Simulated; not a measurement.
# CH₂B (doublet): wave-function methods side by side at scale of all distances = 0.878, cc-pVDZ

How much of the correlation energy of CH₂B (doublet) does each wave-function method recover here?

The runs use an electronic-structure code, Gaussian basis; cc-pVDZ, core rule «outside noble gas», up to 2 orbitals frozen.

To be run: UHF; CCSD(T) on ROHF; CCSD(T) on UHF; BCCD(T) on ROHF; CISD; CCSDT(Q) on ROHF; CCSDT(Q) on UHF; CASSCF and MRCISD+Q, 3 electrons in 3 orbitals; CASSCF and NEVPT2, 3 electrons in 3 orbitals; CASSCF and MRCISD+Q, 9 electrons in 10 orbitals; CASSCF and NEVPT2, 9 electrons in 10 orbitals.

18 further runs of the same task are left out: 1 for a known fault of the program, 1 for a mislabelled method, 13 that didn't finish, 3 set aside as unsound or not needed.

## (1) The geometry

The geometry derives from a PBE0/def2-TZVP stationary point (not a proven minimum). All distances are scaled together.

4 atoms, charge 0, spin multiplicity 2.

Atoms are counted from 1 here; the program's logs count them from 0.

Bond lengths: B1–C2 1.213 Å, C2–H3 0.953 Å, C2–H4 0.953 Å. Angles: B1–C2–H3 121.6°, B1–C2–H4 121.6°, H3–C2–H4 116.9°.

In the tables R marks a restricted open-shell determinant and U an unrestricted one; 'valence' is the active space of 9 electrons in 10 orbitals; 'pair' is the active space of 3 electrons in 3 orbitals; energies count from the table's Hartree-Fock row.

## (2) UHF

in.yaml reads:

```yaml
crystal:
  periodic: [false, false, false]
  atoms:
    - {symbol: B, position_ang: [0.000000, 0.000000, 0.725668]}
    - {symbol: C, position_ang: [0.000000, 0.000000, -0.487592]}
    - {symbol: H, position_ang: [0.000000, -0.812289, -0.986603]}
    - {symbol: H, position_ang: [0.000000, 0.812289, -0.986603]}
basis:
  gaussian: {orbitals: cc-pVDZ}
magnetization: {spin_polarized: true, initial_magnetization: 1}
hamiltonian: {xc: hf}
output: {orbitals: {seedname: orbitals}}
```

The run is started by

```console
$ dft run in.yaml --threads 1 --pin off --events-out ev --progress --plain --max-ram 2393MiB
```

Standard output:

```text
Functional definition: HF
  name "HF"
  cite "Fock, Z. Phys. 61, 126 (1930) doi:10.1007/BF01340294"
  parent pbe
  exchange = exact_x
  correlation = 0
350 factors; integrals over basis functions are off by at most 6.2e-4 eV
mean field evaluation 1: about -1725.2200 eV, gradient 2.2e1 eV
mean field evaluation 2: about -1725.2217 eV, gradient 2.2e1 eV
mean field evaluation 4: about -1728.0744 eV, gradient 2.5e0 eV
mean field evaluation 8: about -1728.2404 eV, gradient 2.1e-1 eV
mean field evaluation 16: about -1726.3453 eV, gradient 9.5e-1 eV
mean field -1728.24326238 eV, -63.5117684470 hartree, gradient 1.8e-5 eV, S^2 0.790673; 0 other end points of the search recorded, 0 dependent functions left out
reference -1728.24326238 eV, -63.5117684470 hartree; 7, 6 occupied and 31, 32 virtual orbitals, 350 factors
Total energy: -1728.24326238 eV, -63.5117684470 hartree
```

Wall time 0.71 s (1 thread of Arm Neoverse V1, shared host).

From the report: ⟨S²⟩ of the determinant 0.791 (pure doublet: 0.75).

## (3) CCSD(T) on ROHF

Changes to in.yaml since step 2:

```diff
@@ -9,4 +9,3 @@
   gaussian: {orbitals: cc-pVDZ}
-magnetization: {spin_polarized: true, initial_magnetization: 1}
-hamiltonian: {xc: hf}
-output: {orbitals: {seedname: orbitals}}
+magnetization: {spin_polarized: false, initial_magnetization: 1}
+correlation: {method: ccsd_t, electrons: outside_noble_gas}
```

The command is unchanged.

Standard output (excerpt; [...] marks lines left out):

```text
Functional definition: HF
  name "HF"
  cite "Fock, Z. Phys. 61, 126 (1930) doi:10.1007/BF01340294"
  parent pbe
[...]
350 factors; integrals over basis functions are off by at most 6.2e-4 eV
[...]
mean field -1728.16410221 eV, -63.5088593645 hartree, gradient 1.7e-6 eV, S^2 0.750000; 4 other end points of the search recorded, 0 dependent functions left out
[...]
determinant -1728.16410221 eV, -63.5088593645 hartree, with singles and doubles -1733.67552622 eV, -63.7114004610 hartree
determinant -1726.27776322 eV, -63.4395376853 hartree, with singles and doubles -1731.67505245 eV, -63.6378844062 hartree
2 core orbitals not correlated: weight in the atoms' cores, before any rotation towards them, 1.000 or more for the frozen orbitals, at most 0.000 for the correlated occupied ones
reference -1728.16410221 eV, -63.5088593645 hartree; 5, 4 occupied and 31, 32 virtual orbitals, 350 factors
second order -4.85385583 eV of doubles, -0.02474968 eV of singles
cycle   1  -5.51170900 eV  change   -2.8e-4 eV  update   6.4e-4
[...]
cycle   6  -5.51202534 eV  change   -1.1e-5 eV  update   6.2e-6
perturbative correction -0.17089970 eV, -0.0062804482 hartree
Total energy: -1733.84702724 eV, -63.7177030075 hartree
```

It took 1 s on 1 thread of Arm Neoverse V1, shared host.

From the report: correlation -5.6829 eV; T1 0.020; largest double amplitude 0.08.

## (4) CCSD(T) on UHF

Changes to in.yaml since step 3:

```diff
@@ -9,3 +9,3 @@
   gaussian: {orbitals: cc-pVDZ}
-magnetization: {spin_polarized: false, initial_magnetization: 1}
+magnetization: {spin_polarized: true, initial_magnetization: 1}
 correlation: {method: ccsd_t, electrons: outside_noble_gas}
```

Same command.

Standard output (excerpt; [...] marks lines left out):

```text
Functional definition: HF
  name "HF"
  cite "Fock, Z. Phys. 61, 126 (1930) doi:10.1007/BF01340294"
  parent pbe
[...]
350 factors; integrals over basis functions are off by at most 6.2e-4 eV
[...]
mean field -1728.24326238 eV, -63.5117684470 hartree, gradient 8.6e-7 eV, S^2 0.790672; 3 other end points of the search recorded, 0 dependent functions left out
determinant -1728.24326238 eV, -63.5117684470 hartree, with singles and doubles -1733.67626604 eV, -63.7114276489 hartree
determinant -1726.35399060 eV, -63.4423389897 hartree, with singles and doubles -1731.67675615 eV, -63.6379470160 hartree
determinant -1725.39403677 eV, -63.4070613372 hartree, with singles and doubles -1729.92159092 eV, -63.5734458835 hartree
2 core orbitals not correlated: weight in the atoms' cores, before any rotation towards them, 1.000 or more for the frozen orbitals, at most 0.000 for the correlated occupied ones
reference -1728.24326238 eV, -63.5117684470 hartree; 5, 4 occupied and 31, 32 virtual orbitals, 350 factors
second order -4.78451256 eV of doubles, -0.00000000 eV of singles
cycle   1  -5.43354727 eV  change   -5.4e-4 eV  update   8.8e-4
[...]
cycle   7  -5.43414012 eV  change    6.0e-7 eV  update   3.9e-6
perturbative correction -0.16894759 eV, -0.0062087093 hartree
Total energy: -1733.84635009 eV, -63.7176781226 hartree
```

Run time: 1.2 s. Hardware: 1 thread of Arm Neoverse V1, shared host.

From the report: ⟨S²⟩ of the determinant 0.791 (pure doublet: 0.75); correlation -5.6031 eV; T1 0.022; largest double amplitude 0.08.

## (5) BCCD(T) on ROHF

Changes to in.yaml since step 4:

```diff
@@ -9,3 +9,3 @@
   gaussian: {orbitals: cc-pVDZ}
-magnetization: {spin_polarized: true, initial_magnetization: 1}
-correlation: {method: ccsd_t, electrons: outside_noble_gas}
+magnetization: {spin_polarized: false, initial_magnetization: 1}
+correlation: {method: bccd_t, electrons: outside_noble_gas}
```

The command is unchanged.

Standard output (excerpt; [...] marks lines left out):

```text
Functional definition: HF
  name "HF"
  cite "Fock, Z. Phys. 61, 126 (1930) doi:10.1007/BF01340294"
  parent pbe
[...]
350 factors; integrals over basis functions are off by at most 6.2e-4 eV
[...]
mean field -1728.16410221 eV, -63.5088593645 hartree, gradient 1.7e-6 eV, S^2 0.750000; 4 other end points of the search recorded, 0 dependent functions left out
[...]
determinant -1728.16410221 eV, -63.5088593645 hartree, with singles and doubles -1733.67552622 eV, -63.7114004610 hartree
determinant -1726.27776322 eV, -63.4395376853 hartree, with singles and doubles -1731.67505245 eV, -63.6378844062 hartree
2 core orbitals not correlated: weight in the atoms' cores, before any rotation towards them, 1.000 or more for the frozen orbitals, at most 0.000 for the correlated occupied ones
reference -1728.16410221 eV, -63.5088593645 hartree; 5, 4 occupied and 31, 32 virtual orbitals, 350 factors
second order -4.85385583 eV of doubles, -0.02474968 eV of singles
cycle   1  -5.50389394 eV  change    7.5e-3 eV  update   5.5e-3
[...]
cycle   9  -5.50383530 eV  change    6.2e-6 eV  update   4.4e-6
perturbative correction -0.17886364 eV, -0.0065731176 hartree
Total energy: -1733.84680115 eV, -63.7176946988 hartree
```

Run time: 1.3 s. Hardware: 1 thread of Arm Neoverse V1, shared host.

From the report: correlation -5.6827 eV; largest double amplitude 0.08.

## (6) CISD

Changes to in.yaml since step 5:

```diff
@@ -10,2 +10,2 @@
 magnetization: {spin_polarized: false, initial_magnetization: 1}
-correlation: {method: bccd_t, electrons: outside_noble_gas}
+correlation: {active_space: {ras: {orbitals: [4, 1, 31], electrons: 9, max_holes: 2, max_particles: 2}, fixed_orbitals: true}}
```

The command is unchanged.

Standard output:

```text
Functional definition: HF
  name "HF"
  cite "Fock, Z. Phys. 61, 126 (1930) doi:10.1007/BF01340294"
  parent pbe
  exchange = exact_x
  correlation = 0
350 factors; integrals over basis functions are off by at most 6.2e-4 eV
mean field evaluation 1: about -1725.2647 eV, gradient 2.9e1 eV
mean field evaluation 2: about -1725.2663 eV, gradient 2.9e1 eV
mean field evaluation 4: about -1728.0695 eV, gradient 3.0e0 eV
mean field evaluation 8: about -1728.1641 eV, gradient 7.4e-4 eV
mean field evaluation 16: about -1726.2778 eV, gradient 8.5e-6 eV
mean field evaluation 32: about -1726.2778 eV, gradient 1.0e-2 eV
mean field -1728.16410221 eV, -63.5088593645 hartree, gradient 1.7e-6 eV, S^2 0.750000; 4 other end points of the search recorded, 0 dependent functions left out
reference -1728.16410221 eV, -63.5088593645 hartree; 7, 6 occupied and 31, 32 virtual orbitals, 350 factors
state -1733.38125915 eV, -63.7005863459 hartree
Total energy: -1733.38125915 eV, -63.7005863459 hartree
```

It took 1.2 s on 1 thread of Arm Neoverse V1, shared host.

From the report: 10,754 determinants.

## (7) CCSDT(Q) on ROHF

Changes to in.yaml since step 6:

```diff
@@ -10,2 +10,2 @@
 magnetization: {spin_polarized: false, initial_magnetization: 1}
-correlation: {active_space: {ras: {orbitals: [4, 1, 31], electrons: 9, max_holes: 2, max_particles: 2}, fixed_orbitals: true}}
+correlation: {method: ccsdt_q, electrons: outside_noble_gas}
```

Launched as before.

Standard output (excerpt; [...] marks lines left out):

```text
Functional definition: HF
  name "HF"
  cite "Fock, Z. Phys. 61, 126 (1930) doi:10.1007/BF01340294"
  parent pbe
[...]
697 factors; integrals over basis functions are off by at most 1.8e-7 eV
[...]
mean field -1728.16413017 eV, -63.5088603921 hartree, gradient 1.7e-6 eV, S^2 0.750000; 4 other end points of the search recorded, 0 dependent functions left out
[...]
determinant -1728.16413017 eV, -63.5088603921 hartree, with singles and doubles -1733.67554594 eV, -63.7114011857 hartree
determinant -1726.27778687 eV, -63.4395385543 hartree, with singles and doubles -1731.67506875 eV, -63.6378850051 hartree
2 core orbitals not correlated: weight in the atoms' cores, before any rotation towards them, 1.000 or more for the frozen orbitals, at most 0.000 for the correlated occupied ones
reference -1728.16413017 eV, -63.5088603921 hartree; 5, 4 occupied and 31, 32 virtual orbitals, 697 factors
second order -4.85386894 eV of doubles, -0.02474978 eV of singles
cycle   1  -5.30249999 eV  change   -4.2e-1 eV  update   6.5e-2
[...]
cycle  16  -5.70377975 eV  change    5.7e-7 eV  update   4.2e-7
perturbative correction -0.00929666 eV, -0.0003416460 hartree
Total energy: -1733.87720658 eV, -63.7188120778 hartree
```

It took 13 s on 1 thread of Arm Neoverse V1, shared host.

From the report: correlation -5.7131 eV; T1 0.020; largest double amplitude 0.09.

## (8) CCSDT(Q) on UHF

Changes to in.yaml since step 7:

```diff
@@ -9,3 +9,3 @@
   gaussian: {orbitals: cc-pVDZ}
-magnetization: {spin_polarized: false, initial_magnetization: 1}
+magnetization: {spin_polarized: true, initial_magnetization: 1}
 correlation: {method: ccsdt_q, electrons: outside_noble_gas}
```

The command is unchanged.

Standard output (excerpt; [...] marks lines left out):

```text
Functional definition: HF
  name "HF"
  cite "Fock, Z. Phys. 61, 126 (1930) doi:10.1007/BF01340294"
  parent pbe
[...]
697 factors; integrals over basis functions are off by at most 1.8e-7 eV
[...]
mean field -1728.24329033 eV, -63.5117694744 hartree, gradient 8.6e-7 eV, S^2 0.790672; 3 other end points of the search recorded, 0 dependent functions left out
determinant -1728.24329033 eV, -63.5117694744 hartree, with singles and doubles -1733.67628551 eV, -63.7114283646 hartree
determinant -1726.35401407 eV, -63.4423398524 hartree, with singles and doubles -1731.67677272 eV, -63.6379476249 hartree
determinant -1725.39406046 eV, -63.4070622077 hartree, with singles and doubles -1729.92160651 eV, -63.5734464562 hartree
2 core orbitals not correlated: weight in the atoms' cores, before any rotation towards them, 1.000 or more for the frozen orbitals, at most 0.000 for the correlated occupied ones
reference -1728.24329033 eV, -63.5117694744 hartree; 5, 4 occupied and 31, 32 virtual orbitals, 697 factors
second order -4.78452540 eV of doubles, -0.00000000 eV of singles
cycle   1  -5.20445669 eV  change   -4.2e-1 eV  update   6.6e-2
[...]
cycle  16  -5.62490506 eV  change    7.3e-7 eV  update   4.3e-7
perturbative correction -0.00987581 eV, -0.0003629292 hartree
Total energy: -1733.87807121 eV, -63.7188438520 hartree
```

Wall time 11 s (1 thread of Arm Neoverse V1, shared host).

From the report: ⟨S²⟩ of the determinant 0.791 (pure doublet: 0.75); correlation -5.6348 eV; T1 0.023; largest double amplitude 0.09.

(Continued in part 2 of 2.)
